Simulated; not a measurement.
# CHB+ (doublet): correlated methods under varied settings, part 2 of 2

Gaussian basis; the settings change from run to run. Earlier steps stand in the parts before.

## (5) CCSDT/6-31G

in.yaml reads:

```yaml
crystal:
  periodic: [false, false, false]
  atoms:
    - {symbol: B, position_ang: [0.000000, 0.084416, 0.783587]}
    - {symbol: C, position_ang: [0.000000, -0.120961, -0.584032]}
    - {symbol: H, position_ang: [0.000000, 0.535945, -1.445249]}
basis:
  gaussian: {orbitals: 6-31G}
total_charge: 1
magnetization: {spin_polarized: true, initial_magnetization: 1}
hamiltonian: {xc: {name: B3LYP}}
correlation: {method: ccsdt, electrons: outside_noble_gas, diis_vectors: 12}
```

Run with:

```bash
dft run in.yaml --threads 1 --pin off --events-out ev --progress --plain --max-ram 2393MiB
```

Output:

```text
Functional definition: B3LYP
  name "B3LYP"
  cite "Stephens, Devlin, Chabalowski & Frisch, J. Phys. Chem. 98, 11623 (1994) doi:10.1021/j100096a001"
  cite "Becke, Phys. Rev. A 38, 3098 (1988) doi:10.1103/PhysRevA.38.3098"
  cite "Lee, Yang & Parr, Phys. Rev. B 37, 785 (1988) doi:10.1103/PhysRevB.37.785"
  cite "Vosko, Wilk & Nusair, Can. J. Phys. 58, 1200 (1980) doi:10.1139/p80-159"
  parameter a0 = 0.2
  parameter ax = 0.72
  parameter ac = 0.81
  exchange = (1 - a0 - ax)*slater_x + ax*b88_x + a0*exact_x
  correlation = (1 - ac)*vwn_rpa_c + ac*lyp_c
449 factors; integrals over basis functions are off by at most 1.8e-7 eV
mean field evaluation 1: about -1697.6937 eV, gradient 4.7e1 eV
mean field evaluation 2: about -1697.6886 eV, gradient 4.7e1 eV
mean field evaluation 4: about -1710.7350 eV, gradient 1.2e1 eV
mean field evaluation 8: about -1712.0896 eV, gradient 5.5e-1 eV
mean field evaluation 16: about -1712.8323 eV, gradient 9.4e-2 eV
mean field evaluation 32: about -1712.9784 eV, gradient 1.3e-2 eV
mean field evaluation 64: about -1712.8242 eV, gradient 2.6e-1 eV
mean field evaluation 96: about -1665.5957 eV, gradient 3.9e1 eV
mean field -1712.97841097 eV, -62.9507955048 hartree, gradient 1.0e-5 eV, S^2 1.682029; 10 other end points of the search recorded, 0 dependent functions left out
2 core orbitals not correlated: weight in the atoms' cores, before any rotation towards them, 1.000 or more for the frozen orbitals, at most 0.000 for the correlated occupied ones
reference -1703.50761413 eV, -62.6027501403 hartree; 4, 3 occupied and 14, 15 virtual orbitals, 449 factors
second order -1.98946777 eV of doubles, -0.17615299 eV of singles
cycle   1  -2.44666522 eV  change   -2.8e-1 eV  update   5.4e-2
cycle   2  -2.62767530 eV  change   -1.8e-1 eV  update   3.0e-2
cycle   3  -2.71873515 eV  change   -9.1e-2 eV  update   2.1e-2
cycle   4  -2.74436317 eV  change   -2.6e-2 eV  update   1.6e-2
cycle   5  -2.76201208 eV  change   -1.8e-2 eV  update   1.4e-2
cycle   6  -2.77837036 eV  change   -1.6e-2 eV  update   1.3e-2
cycle   7  -2.79378136 eV  change   -1.5e-2 eV  update   1.3e-2
cycle   8  -2.81324180 eV  change   -1.9e-2 eV  update   1.3e-2
cycle   9  -2.84055176 eV  change   -2.7e-2 eV  update   1.2e-2
cycle  10  -2.85375084 eV  change   -1.3e-2 eV  update   1.2e-2
cycle  11  -2.86729487 eV  change   -1.4e-2 eV  update   1.2e-2
cycle  12  -2.87345844 eV  change   -6.2e-3 eV  update   1.2e-2
cycle  13  -2.92941914 eV  change   -5.6e-2 eV  update   1.2e-2
cycle  14  -3.11144521 eV  change   -1.8e-1 eV  update   1.2e-2
cycle  15  -2.98909004 eV  change    1.2e-1 eV  update   9.3e-3
cycle  16  -3.05412820 eV  change   -6.5e-2 eV  update   1.1e-2
cycle  17  -3.17176866 eV  change   -1.2e-1 eV  update   9.9e-3
cycle  18  -3.13136017 eV  change    4.0e-2 eV  update   3.2e-3
cycle  19  -3.17457271 eV  change   -4.3e-2 eV  update   6.2e-3
cycle  20  -3.20428200 eV  change   -3.0e-2 eV  update   2.0e-3
cycle  21  -3.19032054 eV  change    1.4e-2 eV  update   2.1e-3
cycle  22  -3.18610444 eV  change    4.2e-3 eV  update   4.8e-4
cycle  23  -3.18789674 eV  change   -1.8e-3 eV  update   3.7e-4
cycle  24  -3.18789495 eV  change    1.8e-6 eV  update   2.0e-4
cycle  25  -3.18816967 eV  change   -2.7e-4 eV  update   1.4e-4
cycle  26  -3.18803370 eV  change    1.4e-4 eV  update   8.8e-5
cycle  27  -3.18781453 eV  change    2.2e-4 eV  update   4.3e-5
cycle  28  -3.18788336 eV  change   -6.9e-5 eV  update   1.8e-5
cycle  29  -3.18789543 eV  change   -1.2e-5 eV  update   6.9e-6
cycle  30  -3.18790161 eV  change   -6.2e-6 eV  update   5.5e-6
cycle  31  -3.18789419 eV  change    7.4e-6 eV  update   3.3e-6
cycle  32  -3.18789661 eV  change   -2.4e-6 eV  update   1.6e-6
cycle  33  -3.18789494 eV  change    1.7e-6 eV  update   9.0e-7
cycle  34  -3.18789338 eV  change    1.6e-6 eV  update   4.4e-7
cycle  35  -3.18789373 eV  change   -3.5e-7 eV  update   2.4e-7
cycle  36  -3.18789331 eV  change    4.1e-7 eV  update   1.7e-7
WARN: the results are in doubt because among natural orbitals full CI differs from the method by +0.767 eV
Total energy: -1706.69550744 eV, -62.7199030588 hartree
In doubt: among natural orbitals full CI differs from the method by +0.767 eV
```

Wall time 3.8 s (1 thread of Arm Neoverse V1, shared host).

From the report: ⟨S²⟩ of the determinant 1.682 (pure doublet: 0.75); correlation -3.1879 eV; T1 0.102; largest double amplitude 0.91. The determinant of CCSDT (⟨S²⟩ 1.68) is far from a pure spin state, so its energy mixes those of several spin states; high orders of coupled cluster remove much of that, low ones don't. The orbitals are Kohn-Sham ones, so correlation energy and T1 don't compare with those on Hartree-Fock orbitals. The program marks this result as in doubt; its last lines say why.

## (6) MP2 on UHF/def2-SVP

in.yaml reads:

```yaml
crystal:
  periodic: [false, false, false]
  atoms:
    - {symbol: B, position_ang: [0.000000, 0.084416, 0.783587]}
    - {symbol: C, position_ang: [0.000000, -0.120961, -0.584032]}
    - {symbol: H, position_ang: [0.000000, 0.535945, -1.445249]}
basis:
  gaussian: {orbitals: def2-SVP}
total_charge: 1
magnetization: {spin_polarized: true, initial_magnetization: 1}
correlation: {method: mp2, electrons: outside_noble_gas}
```

The command is unchanged.

Output:

```text
Functional definition: HF
  name "HF"
  cite "Fock, Z. Phys. 61, 126 (1930) doi:10.1007/BF01340294"
  parent pbe
  exchange = exact_x
  correlation = 0
345 factors; integrals over basis functions are off by at most 9.2e-4 eV
mean field evaluation 1: about -1695.5032 eV, gradient 2.5e1 eV
mean field evaluation 2: about -1695.5061 eV, gradient 2.5e1 eV
mean field evaluation 4: about -1700.1215 eV, gradient 2.2e0 eV
mean field evaluation 8: about -1700.3012 eV, gradient 4.4e-1 eV
mean field evaluation 16: about -1700.3215 eV, gradient 1.6e-2 eV
mean field evaluation 32: about -1702.9684 eV, gradient 1.2e0 eV
mean field evaluation 64: about -1702.3883 eV, gradient 2.7e-2 eV
mean field evaluation 96: about -1702.5953 eV, gradient 6.7e-1 eV
mean field evaluation 128: about -1702.3883 eV, gradient 4.5e-6 eV
mean field evaluation 160: about -1700.3215 eV, gradient 7.7e-4 eV
mean field -1702.98543732 eV, -62.5835604965 hartree, gradient 1.3e-6 eV, S^2 1.749089; 13 other end points of the search recorded, 0 dependent functions left out
2 core orbitals not correlated: weight in the atoms' cores, before any rotation towards them, 1.000 or more for the frozen orbitals, at most 0.000 for the correlated occupied ones
reference -1702.98543732 eV, -62.5835604965 hartree; 4, 3 occupied and 27, 28 virtual orbitals, 345 factors
second order -2.89564540 eV of doubles, -0.00000000 eV of singles
Total energy: -1705.88108272 eV, -62.6899735022 hartree
```

Wall time 0.48 s (1 thread of Arm Neoverse V1, shared host).

From the report: ⟨S²⟩ of the determinant 1.749 (pure doublet: 0.75). The determinant of MP2 (⟨S²⟩ 1.75) is far from a pure spin state, so its energy mixes those of several spin states; that is harmless only where they are near-degenerate.

## (7) CCSD on ROHF/aug-cc-pVDZ

in.yaml reads:

```yaml
crystal:
  periodic: [false, false, false]
  atoms:
    - {symbol: B, position_ang: [0.000000, 0.084416, 0.783587]}
    - {symbol: C, position_ang: [0.000000, -0.120961, -0.584032]}
    - {symbol: H, position_ang: [0.000000, 0.535945, -1.445249]}
basis:
  gaussian: {orbitals: aug-cc-pVDZ}
total_charge: 1
magnetization: {spin_polarized: false, initial_magnetization: 1}
correlation: {method: ccsd, electrons: outside_noble_gas}
```

The command is unchanged.

Output:

```text
Functional definition: HF
  name "HF"
  cite "Fock, Z. Phys. 61, 126 (1930) doi:10.1007/BF01340294"
  parent pbe
  exchange = exact_x
  correlation = 0
553 factors; integrals over basis functions are off by at most 8.7e-4 eV
mean field evaluation 1: about -1696.8020 eV, gradient 3.7e1 eV
mean field evaluation 2: about -1696.8022 eV, gradient 3.7e1 eV
mean field evaluation 4: about -1702.1338 eV, gradient 9.7e0 eV
mean field evaluation 8: about -1702.9030 eV, gradient 3.0e-1 eV
mean field evaluation 16: about -1701.8079 eV, gradient 1.8e0 eV
mean field evaluation 32: about -1701.9546 eV, gradient 3.9e-6 eV
mean field evaluation 64: about -1702.9041 eV, gradient 8.7e-2 eV
mean field evaluation 96: about -1701.7823 eV, gradient 1.2e0 eV
mean field evaluation 128: about -1701.3804 eV, gradient 1.1e0 eV
mean field evaluation 160: about -1701.5016 eV, gradient 6.7e-1 eV
mean field evaluation 192: about -1701.3124 eV, gradient 1.7e0 eV
mean field evaluation 224: about -1701.4381 eV, gradient 8.8e-1 eV
mean field evaluation 256: about -1702.3152 eV, gradient 6.7e-1 eV
mean field evaluation 288: about -1701.4271 eV, gradient 1.6e0 eV
mean field evaluation 320: about -1694.6616 eV, gradient 2.9e-2 eV
mean field evaluation 352: about -1695.0959 eV, gradient 2.4e-4 eV
mean field evaluation 384: about -1702.9038 eV, gradient 3.0e-1 eV
mean field evaluation 416: about -1701.3112 eV, gradient 1.9e0 eV
mean field -1702.90488437 eV, -62.5806002302 hartree, gradient 3.4e-6 eV, S^2 0.750000; 10 other end points of the search recorded, 0 dependent functions left out
mean field evaluation 448: about -1702.0361 eV, gradient 1.9e-3 eV
mean field evaluation 480: about -1698.7172 eV, gradient 2.3e1 eV
mean field evaluation 512: about -1704.6014 eV, gradient 5.9e-6 eV
mean field evaluation 544: about -1702.0361 eV, gradient 1.0e-3 eV
mean field evaluation 576: about -1703.9813 eV, gradient 5.7e0 eV
mean field evaluation 608: about -1703.5081 eV, gradient 5.2e0 eV
determinant -1702.90488437 eV, -62.5806002302 hartree, with singles and doubles -1707.26021957 eV, -62.7406558468 hartree
determinant -1702.33168808 eV, -62.5595356552 hartree, with singles and doubles -1706.91183934 eV, -62.7278531094 hartree
determinant -1701.95460692 eV, -62.5456781780 hartree, with singles and doubles -1707.76067176 eV, -62.7590471254 hartree
determinant -1702.90488437 eV, -62.5806002302 hartree, with singles and doubles -1707.26802172 eV, -62.7409425705 hartree
determinant -1701.95460692 eV, -62.5456781780 hartree, with singles and doubles -1707.75038966 eV, -62.7586692653 hartree
mean field evaluation 640: about -1701.9546 eV, gradient 3.9e-6 eV
unrestricted determinant -1704.60136375 eV, -62.6429446975 hartree, S^2 1.7451
2 core orbitals not correlated: weight in the atoms' cores, before any rotation towards them, 1.000 or more for the frozen orbitals, at most 0.000 for the correlated occupied ones
reference -1701.95460692 eV, -62.5456781780 hartree; 4, 3 occupied and 49, 50 virtual orbitals, 553 factors
second order -4.65025100 eV of doubles, -0.04994670 eV of singles
cycle   1  -5.79578470 eV  change   -2.0e-6 eV  update   2.9e-6
cycle   2  -5.79578708 eV  change   -2.4e-6 eV  update   2.0e-6
WARN: the results are in doubt because among natural orbitals full CI differs from the method by -0.103 eV
Total energy: -1707.75039399 eV, -62.7586694245 hartree
In doubt: among natural orbitals full CI differs from the method by -0.103 eV
```

Run time: 6.5 s. Hardware: 1 thread of Arm Neoverse V1, shared host.

From the report: correlation -5.7958 eV; T1 0.053; largest double amplitude 0.36. The program marks this result as in doubt; its last lines say why.

## (8) The runs in one table

 † marks a result that the program doubts.

```csv
level,correlated,functions,energy (eV),time
BCCD on UHF/def2-SVP †,all,33,-1706.7118,6 s
"CASCI(5,3)/6-31G* (mean of several states)",,32,-1699.9759,0.3 s
CCSD on UHF/def2-mTZVP †,valence,41,-1708.4790,3.9 s
CCSDT/6-31G (on B3LYP orbitals) †,outside noble gas,20,-1706.6955,3.8 s
MP2 on UHF/def2-SVP,outside noble gas,33,-1705.8811,0.48 s
CCSD on ROHF/aug-cc-pVDZ †,outside noble gas,55,-1707.7504,6.5 s
```

## (9) Summary of results

The summary covers parts 1 to 2.

| quantity | value |
| --- | --- |
| runs | 6 |
| quickest | CASCI(5,3)/6-31G* (mean of several states), 0.3 s |
| slowest | CCSD on ROHF/aug-cc-pVDZ †, 6.5 s |

**Reading.** Total energies in different bases, with other cores or another treatment of relativity can't be set against each other. CCSD on ROHF/aug-cc-pVDZ † took 22 times as long as CASCI(5,3)/6-31G* (mean of several states); the jobs differ in more than the method.
